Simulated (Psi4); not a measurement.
# TPSS/aug-cc-pVDZ run of CH2F2 (difluoromethane)

What is the energy change on altering one bond length of CH2F2 (difluoromethane) at TPSS/aug-cc-pVDZ? 

Program for the calculation: Psi4 1.11.

**What was measured.**

NIST CCCBDB quotes, for the gas: dipole moment 1.97 D.

How close the calculation comes is told below.

## Step 1: The system as given

CH2F2 has 5 atoms, charge 0, and is taken as a singlet. As SMILES, `FCF`. The shape is that of a PBE0-D4/def2-TZVP optimisation.

Bond lengths: F1–C2 1.351 Å, C2–F3 1.351 Å, C2–H4 1.093 Å, C2–H5 1.094 Å. Angles: F1–C2–F3 108.6°, F1–C2–H4 108.8°, F1–C2–H5 108.8°, F3–C2–H4 108.8°, F3–C2–H5 108.8°, H4–C2–H5 113.0°.

## Step 2: Energy and forces at TPSS/aug-cc-pVDZ

job.inp reads:

```
memory 1600 MB

molecule {
  0 1
  F
  C 1 r2
  F 2 r3 1 a3
  H 2 r4 1 a4 3 d4
  H 2 r5 4 a5 3 d5

  r2 = 1.351443
  r3 = 1.351453
  a3 = 108.62521
  r4 = 1.093418
  a4 = 108.77661
  d4 = 118.2484
  r5 = 1.093533
  a5 = 113.03468
  d5 = 120.9194
  units angstrom
  symmetry c1
  no_reorient
  no_com
}

set {
  basis aug-cc-pVDZ
  puream true
  e_convergence 1e-09
  d_convergence 1e-08
  scf_type pk
  dft_radial_points 99
  dft_spherical_points 590
}

result, w = gradient('tpss', return_wfn=True)
oeprop(w, 'DIPOLE', 'WIBERG_LOWDIN_INDICES', 'MAYER_INDICES')
```

The run is started by

```console
$ psi4 job.inp job.out -n 1
```

job.out, cut to the lines that bear on the results:

```text
[...]
  Running in c1 symmetry.
[...]
  Nuclear repulsion =   77.468209563384647
[...]
  Multiplicity = 1
[...]
  Nalpha       = 13
  Nbeta        = 13
[...]
    Number of basis functions: 87
[...]
   @RKS iter   1:  -238.95286654118135   -2.51936e-01   5.09783e-03 ADIIS/DIIS
[...]
   @RKS iter  11:  -239.04065976025430   -7.38964e-13   7.02063e-10 DIIS
[...]
    Orbital Energies [Eh]
    ---------------------
    Doubly Occupied:
       1A    -24.451364     2A    -24.451355     3A    -10.161391
       4A     -1.190536     5A     -1.134889     6A     -0.660225
       7A     -0.504978     8A     -0.502371     9A     -0.500510
      10A     -0.373279    11A     -0.369982    12A     -0.355274
      13A     -0.304574
[...]
  @RKS Final Energy:  -239.04065976025430
   => Energetics <=
    Nuclear Repulsion Energy =             77.4682095633846473
    One-Electron Energy =                -484.5549261167820418
    Two-Electron Energy =                 195.1535904998480930
    DFT Exchange-Correlation Energy =     -27.1075337067049560
    Empirical Dispersion Energy =           0.0000000000000000
    VV10 Nonlocal Energy =                  0.0000000000000000
    Total Energy =                       -239.0406597602543002
[...]
  -Total Gradient:
     Atom            X                  Y                   Z
    ------   -----------------  -----------------  -----------------
       1       -0.000003375135     0.000041014055     0.024744688195
       2        0.000071985117    -0.018646237223    -0.013404185684
       3       -0.000004888162     0.023464110181    -0.007860736343
       4       -0.005379722844    -0.002437884500    -0.001747008610
       5        0.005315970846    -0.002409824951    -0.001724727746
[...]
 Multipole Moments:
 ------------------------------------------------------------------------------------
     Multipole            Electronic (a.u.)      Nuclear  (a.u.)        Total (a.u.)
 ------------------------------------------------------------------------------------
 L = 1.  Multiply by 2.5417464519 to convert [e a0] to [Debye]
 Dipole X            :          0.0001787           -0.0001513            0.0000274
 Dipole Y            :         -1.5378851            2.1214717            0.5835865
 Dipole Z            :         -1.1046614            1.5237982            0.4191368
 Magnitude           :                                                    0.7185046
[...]
```

Wall time 58 s (1 thread of AMD EPYC 7R43 (Zen 3), shared host); peak memory 0.92 GiB.

## Step 3: The distorted shape, same level

input.json reads:

```json
{
  "schema_name": "qcschema_input",
  "schema_version": 1,
  "molecule": {
    "schema_name": "qcschema_molecule",
    "schema_version": 2,
    "symbols": ["F", "C", "F", "H", "H"],
    "geometry": [-2.3801932, -1.63677305, 2.74553773, -0.33286392, -2.03002506, 1.27041752, 1.70879619, -2.33672761, 2.77369465, -0.62161407, -3.76101419, 0.1796676, 0.31237173, 1.63310132, -1.34378425],
    "molecular_charge": 0,
    "molecular_multiplicity": 1,
    "fix_symmetry": "c1",
    "fix_com": true,
    "fix_orientation": true
  },
  "driver": "gradient",
  "model": {
    "method": "tpss",
    "basis": "aug-cc-pVDZ"
  },
  "keywords": {
    "reference": "rks",
    "puream": true,
    "e_convergence": 1e-09,
    "d_convergence": 1e-08,
    "scf_type": "pk",
    "dft_radial_points": 99,
    "dft_spherical_points": 590,
    "scf_properties": ["LOWDIN_CHARGES", "QUADRUPOLE", "MULLIKEN_CHARGES"]
  }
}
```

The run is started by

```console
$ psi4 --qcschema input.json -n 1 --memory 1600MB
```

stdout, cut to the lines that bear on the results:

```text
[...]
  Running in c1 symmetry.
[...]
  Nuclear repulsion =   74.049094968906871
[...]
  Multiplicity = 1
[...]
  Nalpha       = 13
  Nbeta        = 13
[...]
    Number of basis functions: 87
[...]
   @RKS iter   1:  -238.67325137411768   -1.60761e-01   6.30539e-03 ADIIS/DIIS
[...]
   @RKS iter  13:  -238.88123180163740    1.13687e-13   3.94877e-09 DIIS
[...]
  @RKS Final Energy:  -238.88123180163740
   => Energetics <=
    Nuclear Repulsion Energy =             74.0490949689068714
    One-Electron Energy =                -476.9897865174032745
    Two-Electron Energy =                 190.9264968359152590
    DFT Exchange-Correlation Energy =     -26.8670370890562893
    Empirical Dispersion Energy =           0.0000000000000000
    VV10 Nonlocal Energy =                  0.0000000000000000
    Total Energy =                       -238.8812318016373979
[...]
 Multipole Moments:
 ------------------------------------------------------------------------------------
     Multipole            Electronic (a.u.)      Nuclear  (a.u.)        Total (a.u.)
 ------------------------------------------------------------------------------------
 L = 1.  Multiply by 2.5417464519 to convert [e a0] to [Debye]
 Dipole X            :          8.2483444           -8.3489990           -0.1006545
 Dipole Y            :         49.4755484          -50.0695692           -0.5940207
 Dipole Z            :        -56.2848721           56.1314799           -0.1533922
 Magnitude           :                                                    0.6217082
 L = 2.  Multiply by 1.3450342976 to convert [e a0^2] to [Debye ang]
 Quadrupole XX       :        -92.3813318           78.4165073          -13.9648246
 Quadrupole XY       :         -5.4348515            6.0279702            0.5931187
[...]
  -Total Gradient:
     Atom            X                  Y                   Z
    ------   -----------------  -----------------  -----------------
       1       -0.004135057954    -0.008951788938     0.006199416970
       2       -0.002254796129    -0.013283580302    -0.004055740854
       3        0.000842226476    -0.009804284812     0.006233060374
       4       -0.000849846132    -0.004321987923     0.016373179484
       5        0.006400991047     0.036383324592    -0.024721618183
[...]
```

The result, in JSON:

```text
{
 "driver": "gradient",
 "model": {
  "method": "tpss",
  "basis": "aug-cc-pVDZ"
 },
 "success": true,
 "return_result": [-0.004135057953500776, -0.008951788937743795, 0.006199416970061017, -0.0022547961286067536, -0.013283580301669567, -0.004055740854186418, 0.0008422264761587805, -0.009804284812167469, 0.006233060373813104, -0.000849846132445084, -0.004321987922588144, 0.016373179483809466, 0.006400991047327527, 0.03638332459207116, -0.024721618182963187],
 "properties": {
  "calcinfo_nbasis": 87,
  "calcinfo_nmo": 87,
  "calcinfo_nalpha": 13,
  "calcinfo_nbeta": 13,
  "calcinfo_natom": 5,
  "nuclear_repulsion_energy": 74.04909496890687,
  "return_energy": -238.8812318016374,
  "return_gradient": [-0.004135057953500776, -0.008951788937743795, 0.006199416970061017, -0.0022547961286067536, -0.013283580301669567, -0.004055740854186418, 0.0008422264761587805, -0.009804284812167469, 0.006233060373813104, -0.000849846132445084, -0.004321987922588144, 0.016373179483809466, 0.006400991047327527, 0.03638332459207116, -0.024721618182963187],
  "scf_one_electron_energy": -476.9897865174033,
  "scf_two_electron_energy": 190.92649683591526,
  "scf_xc_energy": -26.86703708905629,
  "scf_dipole_moment": [-0.10065450164067968, -0.5940207450131254, -0.15339220706052004],
  "scf_total_energy": -238.8812318016374,
  "scf_total_gradient": [-0.004135057953500776, -0.008951788937743795, 0.006199416970061017, -0.0022547961286067536, -0.013283580301669567, -0.004055740854186418, 0.0008422264761587805, -0.009804284812167469, 0.006233060373813104, -0.000849846132445084, -0.004321987922588144, 0.016373179483809466, 0.006400991047327527, 0.03638332459207116, -0.024721618182963187],
  "scf_iterations": 13
 }
}
```

It took 66 s on 1 thread of AMD EPYC 7R43 (Zen 3), shared host; peak memory 0.9 GiB.

## Step 4: Outcome

At TPSS/aug-cc-pVDZ:

| quantity | value |
| --- | --- |
| first shape: total energy | -239.04066 Eh |
| first shape: dipole moment | 1.83 D |
| first shape: HOMO energy | -8.29 eV |
| first shape: LUMO energy | -0.29 eV |
| first shape: HOMO–LUMO gap | 7.99 eV |
| first shape: largest force on an atom | 1.272 eV/Å |
| distorted shape: total energy | -238.88123 Eh |
| distorted shape: dipole moment | 1.58 D |
| distorted shape: HOMO energy | -6.71 eV |
| distorted shape: LUMO energy | -4.40 eV |
| distorted shape: HOMO–LUMO gap | 2.31 eV |
| distorted shape: largest force on an atom | 2.286 eV/Å |
| energy change with the C2–H5 bond stretched from 1.094 to 2.406 Å | 4.338 eV |

What this shows: One bond (distorted shape) is far stretched, which a spin-restricted single reference describes badly; a broken-symmetry solution may lie lower. With the C2–H5 bond stretched from 1.094 to 2.406 Å the energy rises by 4.34 eV (100 kcal/mol). The first shape isn't relaxed at this level, so the change isn't measured from a minimum. A restricted reference can't describe the breaking bond well at this length. The largest force (first shape) is 1.27 eV/Å: the shape isn't a stationary point for this species at this level. The measured dipole moment is 1.97 D (NIST CCCBDB); the computed value is 0.14 D (7 %) too low. Mulliken charges (distorted shape) run from -0.28 on F3 to +0.81 on C2; in a basis this large or diffuse they mean little.
